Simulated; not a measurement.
**C₂H₅NS: one molecule under many settings**

How do the results and run time of C₂H₅NS respond when the settings are drawn wide?

Program: an electronic-structure code, Gaussian basis. Level of theory: the settings change from run to run. These are calculated values, not measurements.

## (1) The relaxed structure

The geometry comes from an earlier relaxation with PBE0-D4 in a triple-zeta def2 set; it is a stationary point, not always the lowest conformer.

9 atoms, charge 0, spin multiplicity 1.

Atoms are counted from 1 here; the program's logs count them from 0.

Bond lengths: C1–C2 1.335 Å, C1–H5 1.084 Å, C1–H6 1.080 Å, C2–N3 1.384 Å, C2–S4 1.770 Å, N3–H7 1.009 Å, N3–H8 1.008 Å, S4–H9 1.340 Å. Angles: C2–C1–H5 120.3°, C2–C1–H6 121.7°, H5–C1–H6 118.0°, C1–C2–N3 125.4°, C1–C2–S4 124.1°, N3–C2–S4 110.3°, C2–N3–H7 115.2°, C2–N3–H8 114.5°, H7–N3–H8 113.1°, C2–S4–H9 95.9°.

As a file:

```
C     0.66681    0.99119   -0.02549
C    -0.16661   -0.05097   -0.05125
N     0.01370   -1.20310   -0.79600
S    -1.72990   -0.09274    0.77824
H     1.63420    0.93011   -0.51058
H     0.39419    1.92343    0.44610
H    -0.22461   -2.06134   -0.32295
H     0.89492   -1.25206   -1.28323
H    -1.39409    0.76918    1.74806
```

## (2) wB97X-V/cc-pVTZ-DK

This run has a point charge of 0.50 e beside it, relativity set to scalar.

in.yaml reads:

```yaml
crystal:
  periodic: [false, false, false]
  atoms:
    - {symbol: C, position_ang: [0.666811, 0.991187, -0.025486]}
    - {symbol: C, position_ang: [-0.166608, -0.050970, -0.051253]}
    - {symbol: N, position_ang: [0.013697, -1.203104, -0.796000]}
    - {symbol: S, position_ang: [-1.729900, -0.092739, 0.778240]}
    - {symbol: H, position_ang: [1.634195, 0.930112, -0.510584]}
    - {symbol: H, position_ang: [0.394187, 1.923434, 0.446102]}
    - {symbol: H, position_ang: [-0.224613, -2.061340, -0.322951]}
    - {symbol: H, position_ang: [0.894924, -1.252061, -1.283225]}
    - {symbol: H, position_ang: [-1.394094, 0.769182, 1.748057]}
basis:
  gaussian: {orbitals: cc-pVTZ-DK, point_charges: [{charge: 0.50, position_ang: [4.828, -0.952, -0.324]}]}
hamiltonian: {xc: {name: wB97X-V}, pseudopotentials: {relativity: scalar}}
output: {forces: true}
```

On the command line:

```console
> dft run in.yaml --threads 2 --pin off --events-out ev --progress --plain --max-ram 4352MiB
```

Standard output, cut to the lines that bear on the results:

```text
Functional definition: wB97X-V
  name "wB97X-V"
  cite "Mardirossian & Head-Gordon, Phys. Chem. Chem. Phys. 16, 9904 (2014) doi:10.1039/C3CP54374A"
  cite "Becke, J. Chem. Phys. 107, 8554 (1997) doi:10.1063/1.475007"
  cite "Vydrov & Van Voorhis, J. Chem. Phys. 133, 244103 (2010) doi:10.1063/1.3521275"
[...]
      + integral(e_c_pw_opposite_spin*poly(b97_u_opposite, cos0, cos1)) + vv10(b, c)
1094 factors; their error is unknown
255 factors; integrals over basis functions are off by at most 1.1e-5 eV
[...]
mean field -14510.49800260 eV, -533.2509660269 hartree, gradient 7.6e-5 eV, S^2 0.000000; 0 other end points of the search recorded, 0 dependent functions left out
[...]
reference -14510.49800089 eV, -533.2509659640 hartree; 20, 20 occupied and 174, 174 virtual orbitals, 1094 factors
Total energy: -14510.49800089 eV, -533.2509659640 hartree
Relativity: scalar
Atom 0 at     0.666811     0.991187    -0.025486 Å, force     0.028882    -0.026095     0.058808 eV/Å
Atom 1 at    -0.166608    -0.050970    -0.051253 Å, force     0.009348     0.267407     0.118759 eV/Å
Atom 2 at     0.013697    -1.203104    -0.796000 Å, force     0.148898    -0.272661    -0.165848 eV/Å
Atom 3 at    -1.729900    -0.092739     0.778240 Å, force    -0.127179     0.024723     0.109065 eV/Å
Atom 4 at     1.634195     0.930112    -0.510584 Å, force     0.027726     0.015494    -0.087325 eV/Å
Atom 5 at     0.394187     1.923434     0.446102 Å, force     0.005914     0.017393     0.013107 eV/Å
Atom 6 at    -0.224613    -2.061340    -0.322951 Å, force    -0.045814    -0.024553    -0.011091 eV/Å
Atom 7 at     0.894924    -1.252061    -1.283225 Å, force    -0.038104    -0.013163    -0.045665 eV/Å
Atom 8 at    -1.394094     0.769182     1.748057 Å, force    -0.023797    -0.005721    -0.013746 eV/Å
Dipole moment:     0.142472    -0.165689     0.106125 e Å
```

It took 11 s on 2 threads of Arm Neoverse V1, shared host; peak memory 0.53 GiB.

Largest force 0.352 eV/Å, dipole 1.17 D.

## (3) BHLYP/def2-TZVPD

Set apart from the defaults: the search for lower states set to full.

Changes to in.yaml since step 2:

```diff
@@ -13,4 +13,5 @@
 basis:
-  gaussian: {orbitals: cc-pVTZ-DK, point_charges: [{charge: 0.50, position_ang: [4.828, -0.952, -0.324]}]}
-hamiltonian: {xc: {name: wB97X-V}, pseudopotentials: {relativity: scalar}}
+  gaussian: {orbitals: def2-TZVPD}
+hamiltonian: {xc: {name: BHLYP}}
+scf: {lower_state_search: full}
 output: {forces: true}
```

Launched as before.

Standard output, cut to the lines that bear on the results:

```text
Functional definition: BHLYP
  name "BHLYP"
  cite "Becke, J. Chem. Phys. 98, 1372 (1993) doi:10.1063/1.464304"
  cite "Becke, Phys. Rev. A 38, 3098 (1988) doi:10.1103/PhysRevA.38.3098"
  cite "Lee, Yang & Parr, Phys. Rev. B 37, 785 (1988) doi:10.1103/PhysRevB.37.785"
[...]
1251 factors; their error is unknown
[...]
mean field -14479.68106385 eV, -532.1184644160 hartree, gradient 3.0e-5 eV, S^2 0.000000; 0 other end points of the search recorded, 0 dependent functions left out
[...]
reference -14479.68124908 eV, -532.1184712232 hartree; 20, 20 occupied and 182, 182 virtual orbitals, 1251 factors
Total energy: -14479.68124908 eV, -532.1184712232 hartree
Atom 0 at     0.666811     0.991187    -0.025486 Å, force    -0.176417    -0.254890    -0.039055 eV/Å
Atom 1 at    -0.166608    -0.050970    -0.051253 Å, force     0.295880     0.381727    -0.051270 eV/Å
Atom 2 at     0.013697    -1.203104    -0.796000 Å, force     0.267994    -0.204721     0.046222 eV/Å
Atom 3 at    -1.729900    -0.092739     0.778240 Å, force     0.140843     0.243974     0.228638 eV/Å
Atom 4 at     1.634195     0.930112    -0.510584 Å, force    -0.282954     0.022888     0.126525 eV/Å
Atom 5 at     0.394187     1.923434     0.446102 Å, force     0.087819    -0.284139    -0.113525 eV/Å
Atom 6 at    -0.224613    -2.061340    -0.322951 Å, force     0.112488     0.297652    -0.184715 eV/Å
Atom 7 at     0.894924    -1.252061    -1.283225 Å, force    -0.315874    -0.016740     0.175807 eV/Å
Atom 8 at    -1.394094     0.769182     1.748057 Å, force    -0.129780    -0.185752    -0.188627 eV/Å
Dipole moment:     0.278899    -0.148882     0.073853 e Å
```

Run time: 6 s. Hardware: 2 threads of Arm Neoverse V1, shared host; peak memory 0.47 GiB.

Largest force 0.486 eV/Å, dipole 1.56 D.

## (4) r2SCAN50/cc-pVTZ-DK

Options: atoms shaken by 0.03 Å, a grid of angular degree 11.

in.yaml reads:

```yaml
crystal:
  periodic: [false, false, false]
  atoms:
    - {symbol: C, position_ang: [0.674266, 1.055165, -0.016324]}
    - {symbol: C, position_ang: [-0.179463, -0.094378, -0.089212]}
    - {symbol: N, position_ang: [-0.006872, -1.168407, -0.810339]}
    - {symbol: S, position_ang: [-1.721475, -0.041208, 0.764214]}
    - {symbol: H, position_ang: [1.596642, 0.905699, -0.483777]}
    - {symbol: H, position_ang: [0.341690, 1.900355, 0.423125]}
    - {symbol: H, position_ang: [-0.258571, -2.110190, -0.293765]}
    - {symbol: H, position_ang: [0.891421, -1.303191, -1.269581]}
    - {symbol: H, position_ang: [-1.419766, 0.720049, 1.724533]}
basis:
  gaussian: {orbitals: cc-pVTZ-DK, final_grid: {core_spheres: 5, valence_spheres: 4, degree: 11}}
hamiltonian: {xc: {name: r2SCAN50}}
output: {forces: true}
```

Same command.

Standard output, cut to the lines that bear on the results:

```text
Functional definition: r2SCAN50
  name "r2SCAN50"
  cite "Bursch, Neugebauer, Ehlert & Grimme, J. Chem. Phys. 156, 134105 (2022) doi:10.1063/5.0086040"
  cite "Furness, Kaplan, Ning, Perdew & Sun, J. Phys. Chem. Lett. 11, 8208 (2020) doi:10.1021/acs.jpclett.0c02405"
  cite "Furness, Kaplan, Ning, Perdew & Sun, J. Phys. Chem. Lett. 11, 9248 (2020) doi:10.1021/acs.jpclett.0c03077"
  parent r2scan
[...]
1231 factors; their error is unknown
[...]
mean field -14508.34312027 eV, -533.1717755616 hartree, gradient 3.8e-5 eV, S^2 0.000000; 0 other end points of the search recorded, 0 dependent functions left out
[...]
reference -14508.34312395 eV, -533.1717756971 hartree; 20, 20 occupied and 174, 174 virtual orbitals, 1231 factors
Total energy: -14508.34312395 eV, -533.1717756971 hartree
Relativity: scalar
Atom 0 at     0.674266     1.055165    -0.016324 Å, force    -2.761664    -6.751653    -1.336787 eV/Å
Atom 1 at    -0.179463    -0.094378    -0.089212 Å, force     2.097829     6.825772     2.296803 eV/Å
Atom 2 at    -0.006872    -1.168407    -0.810339 Å, force     0.344808    -5.901886    -0.070713 eV/Å
Atom 3 at    -1.721475    -0.041208     0.764214 Å, force    -1.026910    -1.885966    -1.897543 eV/Å
Atom 4 at     1.596642     0.905699    -0.483777 Å, force     1.223514     0.456716    -0.406408 eV/Å
Atom 5 at     0.341690     1.900355     0.423125 Å, force    -0.655905     2.316855     1.125315 eV/Å
Atom 6 at    -0.258571    -2.110190    -0.293765 Å, force     0.558449     3.012814    -1.637501 eV/Å
Atom 7 at     0.891421    -1.303191    -1.269581 Å, force    -0.674180     0.526907     0.337970 eV/Å
Atom 8 at    -1.419766     0.720049     1.724533 Å, force     0.894059     1.400442     1.588863 eV/Å
Dipole moment:     0.265885    -0.317341     0.050126 e Å
```

Run time: 4.2 s. Hardware: 2 threads of Arm Neoverse V1, shared host; peak memory 0.43 GiB.

Largest force 7.501 eV/Å, dipole 2.00 D.

## (5) BLYP/def2-mTZVPP

in.yaml reads:

```yaml
crystal:
  periodic: [false, false, false]
  atoms:
    - {symbol: C, position_ang: [0.666811, 0.991187, -0.025486]}
    - {symbol: C, position_ang: [-0.166608, -0.050970, -0.051253]}
    - {symbol: N, position_ang: [0.013697, -1.203104, -0.796000]}
    - {symbol: S, position_ang: [-1.729900, -0.092739, 0.778240]}
    - {symbol: H, position_ang: [1.634195, 0.930112, -0.510584]}
    - {symbol: H, position_ang: [0.394187, 1.923434, 0.446102]}
    - {symbol: H, position_ang: [-0.224613, -2.061340, -0.322951]}
    - {symbol: H, position_ang: [0.894924, -1.252061, -1.283225]}
    - {symbol: H, position_ang: [-1.394094, 0.769182, 1.748057]}
basis:
  gaussian: {orbitals: def2-mTZVPP}
hamiltonian: {xc: {name: BLYP}}
```

The command is unchanged.

Standard output:

```text
Functional definition: BLYP
  name "BLYP"
  cite "Becke, Phys. Rev. A 38, 3098 (1988) doi:10.1103/PhysRevA.38.3098"
  cite "Lee, Yang & Parr, Phys. Rev. B 37, 785 (1988) doi:10.1103/PhysRevB.37.785"
  parameter beta = 0.0042
  parameter a = 0.04918
  parameter b = 0.132
  parameter c = 0.2533
  parameter d = 0.349
  exchange = b88_x(beta = beta)
  correlation = lyp_c(a = a, b = b, c = c, d = d)
1060 factors; their error is unknown
mean field evaluation 1: about -14464.7860 eV, gradient 8.3e1 eV
mean field evaluation 2: about -14384.4949 eV, gradient 1.7e2 eV
mean field evaluation 4: about -14479.4227 eV, gradient 1.7e1 eV
mean field evaluation 8: about -14480.1101 eV, gradient 2.6e-1 eV
mean field evaluation 16: about -14480.0793 eV, gradient 2.5e-4 eV
mean field -14480.07929147 eV, -532.1330990111 hartree, gradient 8.3e-5 eV, S^2 0.000000; 0 other end points of the search recorded, 0 dependent functions left out
reference -14480.07958604 eV, -532.1331098364 hartree; 20, 20 occupied and 94, 94 virtual orbitals, 1060 factors
Total energy: -14480.07958604 eV, -532.1331098364 hartree
```

It took 1.3 s on 2 threads of Arm Neoverse V1, shared host.

## (6) RPA/cc-pVTZ

This run has charge -1, multiplicity 2, relativity set to none.

Changes to in.yaml since step 5:

```diff
@@ -13,3 +13,6 @@
 basis:
-  gaussian: {orbitals: def2-mTZVPP}
-hamiltonian: {xc: {name: BLYP}}
+  gaussian: {orbitals: cc-pVTZ}
+total_charge: -1
+magnetization: {spin_polarized: true, initial_magnetization: 1}
+hamiltonian: {xc: {name: PBE}, pseudopotentials: {relativity: none}}
+correlation: {method: rpa}
```

Launched as before.

Standard output, cut to the lines that bear on the results:

```text
Functional definition: PBE
  name "PBE"
  cite "Perdew, Burke & Ernzerhof, Phys. Rev. Lett. 77, 3865 (1996) doi:10.1103/PhysRevLett.77.3865"
  parent pbe
[...]
1106 factors; integrals over basis functions are off by at most 1.0e-3 eV
[...]
mean field -14471.04082772 eV, -531.8009415950 hartree, gradient 4.6e-6 eV, S^2 0.751459; 6 other end points of the search recorded, 0 dependent functions left out
8 core orbitals not correlated: weight in the atoms' cores, before any rotation towards them, 1.000 or more for the frozen orbitals, at most 0.000 for the correlated occupied ones
reference -14435.78064829 eV, -530.5051539012 hartree; 13, 12 occupied and 173, 174 virtual orbitals, 1106 factors
Total energy: -14469.07850237 eV, -531.7288274685 hartree
```

Wall time 16 s (2 threads of Arm Neoverse V1, shared host); peak memory 0.55 GiB.

⟨S²⟩ 0.751.

(Continued in part 2 of 2.)
